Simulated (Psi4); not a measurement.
# C3H2N2 (malononitrile): CAM-B3LYP/cc-pVDZ

What is the vertical ionisation energy of C3H2N2 (malononitrile) at CAM-B3LYP/cc-pVDZ? 

The calculation is run with Psi4 1.11.

**Measured values to compare with.**

From NIST CCCBDB, for the gas: dipole moment 3.73 D.

The results are compared with them further down.

### 1 The system as given

C3H2N2 has 7 atoms, charge 0, and is taken as a singlet. SMILES: `N#CCC#N`. Geometry: relaxed at PBE0-D4/def2-TZVP.

Bond lengths: N1–C2 1.147 Å, C2–C3 1.458 Å, C3–C4 1.458 Å, C4–N5 1.147 Å, C3–H6 1.094 Å, C3–H7 1.094 Å. Angles: N1–C2–C3 178.6°, C2–C3–C4 112.8°, C3–C4–N5 178.6°, C2–C3–H6 109.1°, C2–C3–H7 109.1°, C4–C3–H6 109.1°, C4–C3–H7 109.1°, H6–C3–H7 107.4°.

### 2 Energy and gradient at CAM-B3LYP/cc-pVDZ

Input file c3h2n2.inp:

```
memory 2200 MB

molecule {
  0 1
  N     -1.10671810    -4.19808328     1.24325082
  C     -0.73916637    -2.08916782     0.89871595
  C     -0.30725057     0.60433441     0.51479919
  C      1.22475040     1.13387347    -1.71263989
  N      2.42699416     1.60107046    -3.45553429
  H      0.63133860     1.38488579     2.18406987
  H     -2.12996701     1.56308696     0.32730056
  units au
  symmetry c1
  no_reorient
  no_com
}

set basis cc-pVDZ
set puream true
set e_convergence 1e-09
set d_convergence 1e-08
set scf_type pk
set dft_radial_points 99
set dft_spherical_points 590

e = gradient("cam-b3lyp")
```

Run with:

```console
$ psi4 -i c3h2n2.inp -o c3h2n2.out -n 1
```

c3h2n2.out:

```text
[...]
  Running in c1 symmetry.
[...]
  Nuclear repulsion =  125.494772572845463
[...]
  Multiplicity = 1
[...]
  Nalpha       = 17
  Nbeta        = 17
[...]
    Number of basis functions: 80
[...]
   @RKS iter   1:  -224.66974495332306   -7.95069e-01   8.20718e-03 ADIIS/DIIS
[...]
   @RKS iter  12:  -224.87667732767852   -1.67688e-12   1.87459e-09 DIIS
[...]
    Orbital Energies [Eh]
    ---------------------
    Doubly Occupied:
       1A    -14.434307     2A    -14.434301     3A    -10.377852
       4A    -10.332851     5A    -10.332820     6A     -1.029431
       7A     -1.015566     8A     -0.923056     9A     -0.670638
      10A     -0.620473    11A     -0.593860    12A     -0.462545
      13A     -0.457892    14A     -0.438400    15A     -0.433246
      16A     -0.423713    17A     -0.413678
[...]
  @RKS Final Energy:  -224.87667732767852
   => Energetics <=
    Nuclear Repulsion Energy =            125.4947725728454628
    One-Electron Energy =                -550.6470232892665990
    Two-Electron Energy =                 222.6353071334180243
    DFT Exchange-Correlation Energy =     -22.3597337446754096
    Empirical Dispersion Energy =           0.0000000000000000
    VV10 Nonlocal Energy =                  0.0000000000000000
    Total Energy =                       -224.8766773276785216
[...]
 Multipole Moments:
 ------------------------------------------------------------------------------------
     Multipole            Electronic (a.u.)      Nuclear  (a.u.)        Total (a.u.)
 ------------------------------------------------------------------------------------
 L = 1.  Multiply by 2.5417464519 to convert [e a0] to [Debye]
 Dipole X            :         -9.3312455            8.8133048           -0.5179408
 Dipole Y            :         18.3556727          -17.3368766            1.0187961
 Dipole Z            :         15.6372303          -14.7693624            0.8678679
 Magnitude           :                                                    1.4350620
[...]
  -Total Gradient:
     Atom            X                  Y                   Z
    ------   -----------------  -----------------  -----------------
       1        0.002712381160     0.016016810888    -0.002494691551
       2       -0.001494718679    -0.009948437511     0.001264582071
       3        0.000217661845    -0.000434341474    -0.000365911961
       4        0.005644875031     0.001776459776    -0.008225724486
       5       -0.009118432103    -0.003405015644     0.013234692835
       6       -0.001924553130    -0.001810767219    -0.003683118352
       7        0.003960327194    -0.002189874061     0.000274281041
[...]
```

It took 40 s on 1 thread of AMD EPYC 7R43 (Zen 3), shared host; peak memory 1.2 GiB.

### 3 The doublet cation, same level

Input file c3h2n2.in:

```
memory 2.2 GB

molecule {
  1 2
  N     -0.585650    -2.221530     0.657900
  C     -0.391150    -1.105540     0.475580
  C     -0.162590     0.319800     0.272420
  C      0.648110     0.600020    -0.906290
  N      1.284310     0.847250    -1.828590
  H      0.334090     0.732850     1.155760
  H     -1.127130     0.827150     0.173200
  units angstrom
  symmetry c1
  no_reorient
  no_com
}

set basis cc-pVDZ
set reference uks
set puream true
set e_convergence 1e-09
set d_convergence 1e-08
set scf_type pk
set dft_radial_points 99
set dft_spherical_points 590
set maxiter 100

result, w = gradient('cam-b3lyp', return_wfn=True)
oeprop(w, 'MAYER_INDICES', 'DIPOLE', 'MULLIKEN_CHARGES', title='CAM-B3LYP')
```

Run with:

```console
$ psi4 -i c3h2n2.in -o c3h2n2.out -n 1
```

c3h2n2.out, shortened:

```text
[...]
  Running in c1 symmetry.
[...]
  Nuclear repulsion =  125.494772489757111
[...]
  Multiplicity = 2
[...]
  Nalpha       = 17
  Nbeta        = 16
[...]
    Number of basis functions: 80
[...]
   @UKS iter   1:  -224.28709054400974   -4.12414e-01   6.24542e-03 ADIIS/DIIS
[...]
   @UKS iter  16:  -224.41720440256535   -2.04636e-12   8.61801e-09 DIIS
[...]
   @S^2 Observed:                7.640449949E-01
[...]
  @UKS Final Energy:  -224.41720440256535
   => Energetics <=
    Nuclear Repulsion Energy =            125.4947724897571106
    One-Electron Energy =                -541.6061114082191352
    Two-Electron Energy =                 213.8174873915553746
    DFT Exchange-Correlation Energy =     -22.1233528756586857
    Empirical Dispersion Energy =           0.0000000000000000
    VV10 Nonlocal Energy =                  0.0000000000000000
    Total Energy =                       -224.4172044025653463
[...]
  -Total Gradient:
     Atom            X                  Y                   Z
    ------   -----------------  -----------------  -----------------
       1        0.012409528773     0.071021843937    -0.011646525783
       2       -0.012236124392    -0.084852840925     0.010059958625
       3       -0.019031857073     0.037436702255     0.031898737747
       4        0.048137274232     0.014231425188    -0.070217975231
       5       -0.040486759053    -0.015789575619     0.058690196877
       6       -0.003237471462    -0.010451270359    -0.015334758360
       7        0.014443102109    -0.011591748538    -0.003445778501
[...]
 Multipole Moments:
 ------------------------------------------------------------------------------------
     Multipole            Electronic (a.u.)      Nuclear  (a.u.)        Total (a.u.)
 ------------------------------------------------------------------------------------
[...]
  Mulliken Charges: (a.u.)
   Center  Symbol    Alpha    Beta     Spin     Total
       1     N     3.60802  3.25768  0.35033  0.13430
       2     C     2.98981  2.92458  0.06524  0.08561
       3     C     2.96540  2.93660  0.02880  0.09800
       4     C     2.98981  2.92457  0.06524  0.08561
       5     N     3.60802  3.25768  0.35034  0.13430
       6     H     0.41947  0.34944  0.07003  0.23109
       7     H     0.41947  0.34945  0.07002  0.23109
   Total alpha = 17.00000, Total beta = 16.00000, Total charge =  1.00000
  Mayer Bond Indices:
[...]
```

Wall time 57 s (1 thread of AMD EPYC 7R43 (Zen 3), shared host); peak memory 1.2 GiB.

### 4 Results

At CAM-B3LYP/cc-pVDZ:

| quantity | value |
| --- | --- |
| singlet C3H2N2: total energy | -224.87668 Eh |
| singlet C3H2N2: dipole moment | 3.65 D |
| singlet C3H2N2: HOMO energy | -11.26 eV |
| singlet C3H2N2: LUMO energy | 1.08 eV |
| singlet C3H2N2: HOMO–LUMO gap | 12.33 eV |
| singlet C3H2N2: largest force on an atom | 0.845 eV/Å |
| doublet cation: total energy | -224.41720 Eh |
| doublet cation: HOMO energy (highest over α and β) | -17.37 eV |
| doublet cation: LUMO energy (lowest over α and β) | -13.75 eV |
| doublet cation: ⟨S²⟩ | 0.764 |
| doublet cation: largest force on an atom | 4.439 eV/Å |
| vertical ionisation energy (to the doublet cation) | 12.503 eV |

What this shows: The vertical ionisation energy comes to 12.50 eV (288 kcal/mol). The largest force (singlet C3H2N2) is 0.85 eV/Å: the shape isn't a stationary point for this species at this level. −ε(HOMO) before ionisation, 11.26 eV, is 1.25 eV below this ionisation energy. At CAM-B3LYP/cc-pVDZ: The measured dipole moment is 3.73 D (NIST CCCBDB); the computed value is 0.08 D (2.2 %) too low.
